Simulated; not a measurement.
# AlH₄+ (triplet): correlated methods under varied settings at distance Al1–H5 = 5.649 Å

Aim: run AlH₄+ (triplet) at one geometry under a spread of methods and options, and see what each costs and gives.

Program: an electronic-structure code, Gaussian basis. Level of theory: the settings change from run to run. These are calculated values, not measurements.

21 further runs of the same task are left out: 12 for a known fault of the program, 8 that didn't finish, 1 set aside as unsound or not needed.

## Step 1: What is computed

The geometry derives from a PBE0/def2-TZVP stationary point (not a proven minimum). One bond is set to the value named and the two fragments are kept rigid.

5 atoms, charge 1, spin multiplicity 3.

Atoms are counted from 1 here; the program's logs count them from 0.

Bond lengths: Al1–H2 1.663 Å, Al1–H3 1.663 Å, Al1–H4 1.663 Å. Angles: H2–Al1–H3 135.7°, H2–Al1–H4 64.5°, H3–Al1–H4 135.7°.

## Step 2: CCSDT(Q) on UHF/cc-pVDZ

in.yaml

```yaml
crystal:
  periodic: [false, false, false]
  atoms:
    - {symbol: Al, position_ang: [-0.049345, 0.109529, 0.048448]}
    - {symbol: H, position_ang: [0.571836, 1.519958, 0.674364]}
    - {symbol: H, position_ang: [-0.674298, -1.297887, 0.677382]}
    - {symbol: H, position_ang: [-0.679239, 1.513050, -0.584251]}
    - {symbol: H, position_ang: [2.102611, -4.667098, -2.064399]}
basis:
  gaussian: {orbitals: cc-pVDZ}
total_charge: 1
magnetization: {spin_polarized: true, initial_magnetization: 2}
correlation: {method: ccsdt_q, electrons: valence}
```

On the command line:

```sh
$ dft run in.yaml --threads 1 --pin off --events-out ev --progress --plain --max-ram 2393MiB
```

The program printed:

```text
Functional definition: HF
  name "HF"
  cite "Fock, Z. Phys. 61, 126 (1930) doi:10.1007/BF01340294"
  parent pbe
  exchange = exact_x
  correlation = 0
672 factors; integrals over basis functions are off by at most 2.4e-7 eV
mean field evaluation 1: about -6632.3525 eV, gradient 7.1e0 eV
mean field evaluation 2: about -6632.3539 eV, gradient 7.1e0 eV
mean field evaluation 4: about -6633.0327 eV, gradient 6.6e-1 eV
mean field evaluation 8: about -6633.0487 eV, gradient 4.4e-3 eV
mean field evaluation 16: about -6633.0457 eV, gradient 1.6e-1 eV
mean field evaluation 32: about -6629.2843 eV, gradient 3.4e0 eV
mean field -6633.04869111 eV, -243.7600433565 hartree, gradient 3.2e-6 eV, S^2 2.039647; 1 other end points of the search recorded, 0 dependent functions left out
determinant -6633.04869111 eV, -243.7600433565 hartree, with singles and doubles -6635.25795456 eV, -243.8412322907 hartree
determinant -6629.61323844 eV, -243.6337927995 hartree, with singles and doubles -6632.07686105 eV, -243.7243292605 hartree
5 core orbitals not correlated: weight in the atoms' cores, before any rotation towards them, 1.000 or more for the frozen orbitals, at most 0.000 for the correlated occupied ones
reference -6633.04869111 eV, -243.7600433565 hartree; 4, 2 occupied and 29, 31 virtual orbitals, 672 factors
second order -1.56732974 eV of doubles, -0.00000000 eV of singles
cycle   1  -1.95479608 eV  change   -3.9e-1 eV  update   5.8e-2
cycle   2  -2.19623128 eV  change   -2.4e-1 eV  update   3.0e-2
cycle   3  -2.22444217 eV  change   -2.8e-2 eV  update   1.2e-2
cycle   4  -2.23315686 eV  change   -8.7e-3 eV  update   5.3e-3
cycle   5  -2.23419005 eV  change   -1.0e-3 eV  update   2.8e-3
cycle   6  -2.23471589 eV  change   -5.3e-4 eV  update   1.4e-3
cycle   7  -2.23573461 eV  change   -1.0e-3 eV  update   7.0e-4
cycle   8  -2.23575854 eV  change   -2.4e-5 eV  update   3.3e-4
cycle   9  -2.23558832 eV  change    1.7e-4 eV  update   1.6e-4
cycle  10  -2.23568226 eV  change   -9.4e-5 eV  update   7.3e-5
cycle  11  -2.23569452 eV  change   -1.2e-5 eV  update   3.4e-5
cycle  12  -2.23569078 eV  change    3.7e-6 eV  update   1.6e-5
cycle  13  -2.23567586 eV  change    1.5e-5 eV  update   5.5e-6
cycle  14  -2.23567561 eV  change    2.5e-7 eV  update   2.0e-6
cycle  15  -2.23567654 eV  change   -9.3e-7 eV  update   9.5e-7
cycle  16  -2.23567698 eV  change   -4.4e-7 eV  update   4.0e-7
perturbative correction -0.00076952 eV, -0.0000282794 hartree
Total energy: -6635.28513761 eV, -243.8422312494 hartree
```

Wall time 6 s (1 thread of Arm Neoverse V1, shared host).

From the report: ⟨S²⟩ of the determinant 2.040 (pure triplet: 2.00); correlation -2.2364 eV; T1 0.021; largest double amplitude 0.06.

## Step 3: CCSDT(Q)/B on UHF/STO-3G

Edit in.yaml of step 2 so:

```diff
@@ -9,5 +9,6 @@
 basis:
-  gaussian: {orbitals: cc-pVDZ}
+  gaussian: {orbitals: STO-3G}
 total_charge: 1
 magnetization: {spin_polarized: true, initial_magnetization: 2}
-correlation: {method: ccsdt_q, electrons: valence}
+correlation: {method: ccsdt_q_b, electrons: valence, diis_vectors: 12}
+output: {forces: true}
```

Launched as before.

The program printed:

```text
Functional definition: HF
  name "HF"
  cite "Fock, Z. Phys. 61, 126 (1930) doi:10.1007/BF01340294"
  parent pbe
  exchange = exact_x
  correlation = 0
192 factors; integrals over basis functions are off by at most 2.7e-8 eV
mean field evaluation 1: about -6553.7379 eV, gradient 8.0e0 eV
mean field evaluation 2: about -6553.7376 eV, gradient 8.0e0 eV
mean field evaluation 4: about -6554.4576 eV, gradient 1.2e0 eV
mean field evaluation 8: about -6554.5129 eV, gradient 3.9e-3 eV
mean field evaluation 16: about -6554.4608 eV, gradient 1.2e0 eV
mean field evaluation 32: about -6554.5120 eV, gradient 1.5e-6 eV
mean field -6554.51201483 eV, -240.8738737371 hartree, gradient 1.5e-6 eV, S^2 2.089480; 1 other end points of the search recorded, 0 dependent functions left out
5 core orbitals not correlated: weight in the atoms' cores, before any rotation towards them, 0.999 or more for the frozen orbitals, at most 0.001 for the correlated occupied ones
reference -6554.51201483 eV, -240.8738737371 hartree; 4, 2 occupied and 4, 6 virtual orbitals, 192 factors
second order -0.82106606 eV of doubles, -0.00000000 eV of singles
cycle   1  -1.14914383 eV  change   -3.3e-1 eV  update   6.3e-2
cycle   2  -1.45543015 eV  change   -3.1e-1 eV  update   3.7e-2
cycle   3  -1.50609157 eV  change   -5.1e-2 eV  update   1.5e-2
cycle   4  -1.53022045 eV  change   -2.4e-2 eV  update   6.4e-3
cycle   5  -1.52717924 eV  change    3.0e-3 eV  update   3.1e-3
cycle   6  -1.52988886 eV  change   -2.7e-3 eV  update   1.4e-3
cycle   7  -1.53093994 eV  change   -1.1e-3 eV  update   5.9e-4
cycle   8  -1.53017552 eV  change    7.6e-4 eV  update   2.8e-4
cycle   9  -1.53073344 eV  change   -5.6e-4 eV  update   1.2e-4
cycle  10  -1.53058024 eV  change    1.5e-4 eV  update   4.3e-5
cycle  11  -1.53057084 eV  change    9.4e-6 eV  update   1.3e-5
cycle  12  -1.53058815 eV  change   -1.7e-5 eV  update   4.6e-6
cycle  13  -1.53058057 eV  change    7.6e-6 eV  update   1.8e-6
cycle  14  -1.53058319 eV  change   -2.6e-6 eV  update   5.8e-7
cycle  15  -1.53058280 eV  change    3.9e-7 eV  update   1.9e-7
perturbative correction -0.00083086 eV, -0.0000305335 hartree
the calculation of the forces begins
Total energy: -6556.04342848 eV, -240.9301521509 hartree
Atom 0 at    -0.049345     0.109529     0.048448 Å, force    -1.682097    -0.601171     1.675320 eV/Å
Atom 1 at     0.571836     1.519958     0.674364 Å, force     0.470719    -0.633713     0.049451 eV/Å
Atom 2 at    -0.674298    -1.297887     0.677382 Å, force     1.254514     1.871434    -1.257270 eV/Å
Atom 3 at    -0.679239     1.513050    -0.584251 Å, force    -0.043136    -0.636551    -0.467501 eV/Å
Atom 4 at     2.102611    -4.667098    -2.064399 Å, force    -0.000000     0.000001     0.000000 eV/Å
Dipole moment:     0.035581     0.291086    -0.036966 e Å
```

It took 2.8 s on 1 thread of Arm Neoverse V1, shared host.

From the report: ⟨S²⟩ of the determinant 2.089 (pure triplet: 2.00); correlation -1.5314 eV; T1 0.027; largest double amplitude 0.09.

## Step 4: MRCISD+Q(relaxed)(2,3)/cc-pVDZ

Edit in.yaml of step 3 so:

```diff
@@ -9,6 +9,5 @@
 basis:
-  gaussian: {orbitals: STO-3G}
+  gaussian: {orbitals: cc-pVDZ}
 total_charge: 1
-magnetization: {spin_polarized: true, initial_magnetization: 2}
-correlation: {method: ccsdt_q_b, electrons: valence, diis_vectors: 12}
-output: {forces: true}
+magnetization: {spin_polarized: false, initial_magnetization: 2}
+correlation: {method: fic_mrcisd_q_relaxed, electrons: outside_noble_gas, active_space: {window: {electrons: 2, orbitals: 3}, states: [{multiplicity: 3, weights: [1, 0.5]}]}}
```

Launched as before.

The program printed:

```text
Functional definition: HF
  name "HF"
  cite "Fock, Z. Phys. 61, 126 (1930) doi:10.1007/BF01340294"
  parent pbe
  exchange = exact_x
  correlation = 0
672 factors; integrals over basis functions are off by at most 2.4e-7 eV
mean field evaluation 1: about -6632.2100 eV, gradient 8.3e0 eV
mean field evaluation 2: about -6632.2114 eV, gradient 8.3e0 eV
mean field evaluation 4: about -6632.3409 eV, gradient 3.7e0 eV
mean field evaluation 8: about -6632.8334 eV, gradient 5.0e-3 eV
mean field evaluation 16: about -6630.7907 eV, gradient 9.9e0 eV
mean field -6632.83340014 eV, -243.7521315592 hartree, gradient 2.6e-6 eV, S^2 2.000000; 2 other end points of the search recorded, 0 dependent functions left out
reference -6632.83340014 eV, -243.7521315592 hartree; 9, 7 occupied and 29, 31 virtual orbitals, 672 factors
state -6632.79171188 eV, -243.7505995439 hartree
state -6627.52536543 eV, -243.5570648815 hartree
contracted CI cycle   1: correlation 0.00000000 eV, 0.0000000000 hartree, residual 1.06e1 eV
contracted CI cycle   2: correlation -2.26805114 eV, -0.0833493421 hartree, residual 1.95e0 eV
contracted CI cycle   3: correlation -2.35669152 eV, -0.0866068160 hartree, residual 5.44e-1 eV
contracted CI cycle   4: correlation -2.36503374 eV, -0.0869133868 hartree, residual 2.00e-1 eV
contracted CI cycle   5: correlation -2.36598228 eV, -0.0869482450 hartree, residual 5.85e-2 eV
contracted CI cycle   6: correlation -2.36607564 eV, -0.0869516758 hartree, residual 2.15e-2 eV
contracted CI cycle   7: correlation -2.36608500 eV, -0.0869520199 hartree, residual 6.52e-3 eV
contracted CI cycle   8: correlation -2.36608600 eV, -0.0869520566 hartree, residual 1.96e-3 eV
contracted CI cycle   9: correlation -2.36608611 eV, -0.0869520606 hartree, residual 6.34e-4 eV
state -6632.79171188 eV, -243.7505995439 hartree; corrected -6635.32903743 eV, -243.8438445379 hartree
contracted CI cycle   1: correlation 0.00000000 eV, 0.0000000000 hartree, residual 1.05e1 eV
contracted CI cycle   2: correlation -2.83965387 eV, -0.1043553551 hartree, residual 3.22e0 eV
contracted CI cycle   3: correlation -3.27040741 eV, -0.1201852557 hartree, residual 1.61e0 eV
contracted CI cycle   4: correlation -3.36871548 eV, -0.1237980104 hartree, residual 7.91e-1 eV
contracted CI cycle   5: correlation -3.39913114 eV, -0.1249157656 hartree, residual 6.28e-1 eV
contracted CI cycle   6: correlation -3.42423938 eV, -0.1258384762 hartree, residual 5.82e-1 eV
contracted CI cycle   7: correlation -3.43655323 eV, -0.1262910019 hartree, residual 3.03e-1 eV
contracted CI cycle   8: correlation -3.43975392 eV, -0.1264086251 hartree, residual 1.56e-1 eV
contracted CI cycle   9: correlation -3.44064677 eV, -0.1264414365 hartree, residual 9.10e-2 eV
contracted CI cycle  10: correlation -3.44091315 eV, -0.1264512259 hartree, residual 4.93e-2 eV
contracted CI cycle  11: correlation -3.44098148 eV, -0.1264537371 hartree, residual 1.92e-2 eV
contracted CI cycle  12: correlation -3.44099497 eV, -0.1264542329 hartree, residual 7.73e-3 eV
contracted CI cycle  13: correlation -3.44099715 eV, -0.1264543128 hartree, residual 3.12e-3 eV
contracted CI cycle  14: correlation -3.44099749 eV, -0.1264543252 hartree, residual 1.37e-3 eV
contracted CI cycle  15: correlation -3.44099753 eV, -0.1264543269 hartree, residual 4.57e-4 eV
contracted CI cycle  16: correlation -3.44099754 eV, -0.1264543271 hartree, residual 1.45e-4 eV
contracted CI cycle  17: correlation -3.44099754 eV, -0.1264543271 hartree, residual 6.06e-5 eV
contracted CI cycle  18: correlation -3.44099754 eV, -0.1264543271 hartree, residual 5.57e-5 eV
contracted CI cycle  19: correlation -3.44099754 eV, -0.1264543271 hartree, residual 4.66e-5 eV
contracted CI cycle  20: correlation -3.44099754 eV, -0.1264543271 hartree, residual 1.97e-5 eV
contracted CI cycle  21: correlation -3.44099754 eV, -0.1264543271 hartree, residual 7.83e-6 eV
state -6627.52536543 eV, -243.5570648815 hartree; corrected -6632.27871242 eV, -243.7317471615 hartree
Total energy: -6634.31226243 eV, -243.8064787458 hartree
```

It took 1 s on 1 thread of Arm Neoverse V1, shared host.

From the report: 4 determinants; active occupations (of the averaged states) 1.00, 0.67, 0.33.

## Step 5: CCSDT(Q)/B on UHF/6-31G*

in.yaml

```yaml
crystal:
  periodic: [false, false, false]
  atoms:
    - {symbol: Al, position_ang: [-0.049345, 0.109529, 0.048448]}
    - {symbol: H, position_ang: [0.571836, 1.519958, 0.674364]}
    - {symbol: H, position_ang: [-0.674298, -1.297887, 0.677382]}
    - {symbol: H, position_ang: [-0.679239, 1.513050, -0.584251]}
    - {symbol: H, position_ang: [2.102611, -4.667098, -2.064399]}
basis:
  gaussian: {orbitals: "6-31G*", fitting: {mean_field: def2-universal-jkfit}}
total_charge: 1
magnetization: {spin_polarized: true, initial_magnetization: 2}
correlation: {method: ccsdt_q_b, electrons: outside_noble_gas}
scf: {omitted_lower_state_checks: [cluster_reference]}
output: {forces: true}
```

Same command.

The program printed:

```text
Functional definition: HF
  name "HF"
  cite "Fock, Z. Phys. 61, 126 (1930) doi:10.1007/BF01340294"
  parent pbe
  exchange = exact_x
  correlation = 0
these checks for a lower state are left out or cut short: cluster_reference
200 factors; integrals over basis functions are off by at most 2.2e-1 eV
mean field evaluation 1: about -6631.9220 eV, gradient 6.8e0 eV
mean field evaluation 2: about -6632.4305 eV, gradient 2.2e0 eV
mean field evaluation 4: about -6632.5134 eV, gradient 3.5e-1 eV
mean field evaluation 8: about -6626.9957 eV, gradient 7.3e0 eV
mean field evaluation 16: about -6632.5134 eV, gradient 3.5e-1 eV
mean field -6632.51985327 eV, -243.7406089241 hartree, gradient 6.9e-7 eV, S^2 2.038724; 0 other end points of the search recorded, 0 dependent functions left out
5 core orbitals not correlated: weight in the atoms' cores, before any rotation towards them, 1.000 or more for the frozen orbitals, at most 0.000 for the correlated occupied ones
reference -6632.51985327 eV, -243.7406089241 hartree; 4, 2 occupied and 18, 20 virtual orbitals, 200 factors
second order -1.15791255 eV of doubles, -0.00000000 eV of singles
cycle   1  -1.47453532 eV  change   -3.2e-1 eV  update   5.7e-2
cycle   2  -1.70015522 eV  change   -2.3e-1 eV  update   3.1e-2
cycle   3  -1.73181381 eV  change   -3.2e-2 eV  update   1.3e-2
cycle   4  -1.73982556 eV  change   -8.0e-3 eV  update   5.2e-3
cycle   5  -1.74211201 eV  change   -2.3e-3 eV  update   3.0e-3
cycle   6  -1.74273402 eV  change   -6.2e-4 eV  update   1.4e-3
cycle   7  -1.74371091 eV  change   -9.8e-4 eV  update   6.5e-4
cycle   8  -1.74355024 eV  change    1.6e-4 eV  update   3.0e-4
cycle   9  -1.74343146 eV  change    1.2e-4 eV  update   1.5e-4
cycle  10  -1.74353026 eV  change   -9.9e-5 eV  update   6.4e-5
cycle  11  -1.74354559 eV  change   -1.5e-5 eV  update   3.0e-5
cycle  12  -1.74353222 eV  change    1.3e-5 eV  update   1.2e-5
cycle  13  -1.74352312 eV  change    9.1e-6 eV  update   4.0e-6
cycle  14  -1.74352600 eV  change   -2.9e-6 eV  update   1.8e-6
cycle  15  -1.74352654 eV  change   -5.4e-7 eV  update   5.5e-7
perturbative correction -0.00068143 eV, -0.0000250422 hartree
the calculation of the forces begins
Total energy: -6634.26406124 eV, -243.8047073847 hartree
Atom 0 at    -0.049345     0.109529     0.048448 Å, force    -1.017884    -1.096716     1.017805 eV/Å
Atom 1 at     0.571836     1.519958     0.674364 Å, force     0.384713     0.171924     0.044275 eV/Å
Atom 2 at    -0.674298    -1.297887     0.677382 Å, force     0.677180     0.752847    -0.677255 eV/Å
Atom 3 at    -0.679239     1.513050    -0.584251 Å, force    -0.042900     0.169563    -0.385915 eV/Å
Atom 4 at     2.102611    -4.667098    -2.064399 Å, force    -0.001109     0.002382     0.001089 eV/Å
Dipole moment:     0.039766     0.352546    -0.041462 e Å
Checks for a lower state left out: cluster_reference
```

Wall time 9.5 s (1 thread of Arm Neoverse V1, shared host).

From the report: ⟨S²⟩ of the determinant 2.039 (pure triplet: 2.00); correlation -1.7442 eV; T1 0.022; largest double amplitude 0.06.

## Step 6: NEVPT2(2,6)/cc-pVDZ

in.yaml

```yaml
crystal:
  periodic: [false, false, false]
  atoms:
    - {symbol: Al, position_ang: [-0.049345, 0.109529, 0.048448]}
    - {symbol: H, position_ang: [0.571836, 1.519958, 0.674364]}
    - {symbol: H, position_ang: [-0.674298, -1.297887, 0.677382]}
    - {symbol: H, position_ang: [-0.679239, 1.513050, -0.584251]}
    - {symbol: H, position_ang: [2.102611, -4.667098, -2.064399]}
basis:
  gaussian: {orbitals: cc-pVDZ}
total_charge: 1
magnetization: {spin_polarized: false, initial_magnetization: 2}
correlation: {method: sc_nevpt2, electrons: outside_noble_gas, active_space: {window: {electrons: 2, orbitals: 6}}}
```

Launched as before.

The program printed:

```text
Functional definition: HF
  name "HF"
  cite "Fock, Z. Phys. 61, 126 (1930) doi:10.1007/BF01340294"
  parent pbe
  exchange = exact_x
  correlation = 0
351 factors; integrals over basis functions are off by at most 1.2e-3 eV
mean field evaluation 1: about -6632.2102 eV, gradient 8.3e0 eV
mean field evaluation 2: about -6632.2114 eV, gradient 8.3e0 eV
mean field evaluation 4: about -6632.3408 eV, gradient 3.7e0 eV
mean field evaluation 8: about -6632.8334 eV, gradient 5.0e-3 eV
mean field evaluation 16: about -6630.7716 eV, gradient 9.9e0 eV
mean field -6632.83336678 eV, -243.7521303333 hartree, gradient 2.6e-6 eV, S^2 2.000000; 2 other end points of the search recorded, 0 dependent functions left out
reference -6632.83336678 eV, -243.7521303333 hartree; 9, 7 occupied and 29, 31 virtual orbitals, 351 factors
state -6632.83338161 eV, -243.7521308781 hartree
state -6632.83338161 eV, -243.7521308781 hartree; corrected -6634.65471052 eV, -243.8190634810 hartree
1 active orbitals were swapped for others, from the solution at -6632.83337795 eV, -243.7521307438 hartree to that at -6632.83338161 eV, -243.7521308781 hartree; typed "places" are swapped only where nearly empty or full, and so, without "given_window_search", are "orbital_numbers", "shells" and a window whose orbitals a file names under [Active]
WARN: 4 active orbitals are nearly empty or full. The corrections depend on them more than the energy does, and are more stable in an active space without them
Total energy: -6634.65471052 eV, -243.8190634810 hartree
```

It took 8 s on 1 thread of Arm Neoverse V1, shared host.

From the report: 36 determinants; active occupations 1.00, 1.00, 0.00, 0.00, 0.00, 0.00. The report marks this result as in doubt.

## Step 7: The runs in one table

Where basis and cores are those of an earlier FCI/cc-pVDZ run (-6635.2853 eV), and the state is the same kind, the miss against it is given. † marks a result that the program doubts.

```
                                                  level         correlated  functions  energy (eV)  from FCI (meV)   time
                                CCSDT(Q) on UHF/cc-pVDZ            valence         38   -6635.2851             0.2    6 s
                               CCSDT(Q)/B on UHF/STO-3G            valence         13   -6556.0434                  2.8 s
MRCISD+Q(relaxed)(2,3)/cc-pVDZ (mean of several states)  outside noble gas         38   -6634.3123                    1 s
                               CCSDT(Q)/B on UHF/6-31G*  outside noble gas         27   -6634.2641                  9.5 s
                                  NEVPT2(2,6)/cc-pVDZ †  outside noble gas         38   -6634.6547           630.6    8 s
```

## Step 8: Results

| quantity | value |
| --- | --- |
| runs | 5 |
| quickest | MRCISD+Q(relaxed)(2,3)/cc-pVDZ (mean of several states), 1 s |
| slowest | CCSDT(Q)/B on UHF/6-31G*, 9.5 s |

**Reading.** Total energies in different bases, with other cores or another treatment of relativity can't be set against each other. CCSDT(Q)/B on UHF/6-31G* took 9 times as long as MRCISD+Q(relaxed)(2,3)/cc-pVDZ (mean of several states); the jobs differ in more than the method. Among the correlated runs with a miss given, it spans +0 to +631 meV.
